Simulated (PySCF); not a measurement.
CH2F2, triplet, at the geometry of the source list (a higher spin typed on purpose: for a closed-shell molecule this is an excited state); PBE/def2-SV(P) run with PySCF.

PySCF was given this input:
```python
from pyscf import gto, scf, dft

mol = gto.M(
    atom='''
F    -1.066300   -0.744400   -0.067500
C    -0.002300    0.074600    0.008200
F     1.109400   -0.676100   -0.088800
H    -0.008300    0.572800    0.987100
H    -0.032500    0.773100   -0.839000
''',
    basis='def2-sv(p)',
    charge=0,
    spin=2,
    verbose=4,
)

mf = dft.UKS(mol)
mf.xc = 'pbe'
mf.kernel()
```

It wrote (shortened):

```
PySCF version 2.14.0

[INPUT] verbose = 4
[INPUT] num. atoms = 5
[INPUT] num. electrons = 26
[INPUT] charge = 0
[INPUT] spin (= nelec alpha-beta = 2S) = 2
[INPUT] symmetry False subgroup None
[INPUT] Mole.unit = angstrom
[INPUT] Symbol           X                Y                Z      unit          X                Y                Z       unit  Magmom
[INPUT]  1 F     -1.066300000000  -0.744400000000  -0.067500000000 AA   -2.015014966624  -1.406712127126  -0.127556513408 Bohr   0.0
[INPUT]  2 C     -0.002300000000   0.074600000000   0.008200000000 AA   -0.004346370086   0.140973568893   0.015495754221 Bohr   0.0
[INPUT]  3 F      1.109400000000  -0.676100000000  -0.088800000000 AA    2.096462162592  -1.277643832818  -0.167807679861 Bohr   0.0
[INPUT]  4 H     -0.008300000000   0.572800000000   0.987100000000 AA   -0.015684726834   1.082435124151   1.865348657558 Bohr   0.0
[INPUT]  5 H     -0.032500000000   0.773100000000  -0.839000000000 AA   -0.061416099048   1.460947266901  -1.585480218510 Bohr   0.0

nuclear repulsion = 77.8198093888014
number of shells = 22
number of NR pGTOs = 80
number of NR cGTOs = 46
basis = def2-sv(p)
ecp = {}

******** <class 'pyscf.dft.uks.UKS'> ********
method = UKS
initial guess = minao
damping factor = 0
level_shift factor = 0
DIIS = <class 'pyscf.scf.diis.CDIIS'>
diis_start_cycle = 1
diis_space = 8
diis_damp = 0
SCF conv_tol = 1e-09
SCF conv_tol_grad = None
SCF max_cycles = 50
direct_scf = True
direct_scf_tol = 1e-13
number electrons alpha = 14  beta = 12
XC library pyscf.dft.libxc version 7.1.2
    S. Lehtola, C. Steigemann, M. J. T. Oliveira, and M. A. L. Marques,  SoftwareX 7, 1–5 (2018)
XC functionals = pbe
    J. P. Perdew, K. Burke, and M. Ernzerhof,  Phys. Rev. Lett. 77, 3865 (1996)
    J. P. Perdew, K. Burke, and M. Ernzerhof,  Phys. Rev. Lett. 78, 1396 (1997)
    J. P. Perdew, K. Burke, and M. Ernzerhof,  Phys. Rev. Lett. 77, 3865 (1996)
    J. P. Perdew, K. Burke, and M. Ernzerhof,  Phys. Rev. Lett. 78, 1396 (1997)
radial grids:
    Treutler-Ahlrichs [JCP 102, 346 (1995); DOI:10.1063/1.469408] (M4) radial grids

becke partition: Becke, JCP 88, 2547 (1988); DOI:10.1063/1.454033
pruning grids: <function nwchem_prune>
grids dens level: 3
symmetrized grids: False
atomic radii adjust function: <function treutler_atomic_radii_adjust>
small_rho_cutoff = 0
Set gradient conv threshold to 3.16228e-05
tot grids = 62264
init E= -238.766910374123

cycle= 1 E= -238.17665627871  delta_E= 0.59  |g|= 0.335  |ddm|= 7.32

cycle= 2 E= -238.030287747833  delta_E= 0.146  |g|= 0.717  |ddm|= 1.22

cycle= 3 E= -238.21380580756  delta_E= -0.184  |g|= 0.0632  |ddm|= 0.885

cycle= 4 E= -238.215423120682  delta_E= -0.00162  |g|= 0.0206  |ddm|= 0.58

cycle= 5 E= -238.215612139456  delta_E= -0.000189  |g|= 0.00563  |ddm|= 0.205

cycle= 6 E= -238.215604322162  delta_E= 7.82e-06  |g|= 0.0077  |ddm|= 0.0344

cycle= 7 E= -238.21562784398  delta_E= -2.35e-05  |g|= 0.000728  |ddm|= 0.00834

cycle= 8 E= -238.215628082532  delta_E= -2.39e-07  |g|= 0.000121  |ddm|= 0.00315

cycle= 9 E= -238.215628091196  delta_E= -8.66e-09  |g|= 2.89e-05  |ddm|= 0.00101

cycle= 10 E= -238.215628090549  delta_E= 6.47e-10  |g|= 3.65e-05  |ddm|= 0.00127

cycle= 11 E= -238.215628092167  delta_E= -1.62e-09  |g|= 1.47e-06  |ddm|= 0.000751

cycle= 12 E= -238.215628092168  delta_E= -1.14e-12  |g|= 3.76e-07  |ddm|= 1.62e-05

Extra cycle  E= -238.215628092169  delta_E= -1.48e-12  |g|= 5.35e-07  |ddm|= 3.64e-06
converged SCF energy = -238.215628092169  <S^2> = 2.0011635  2S+1 = 3.0007755
```
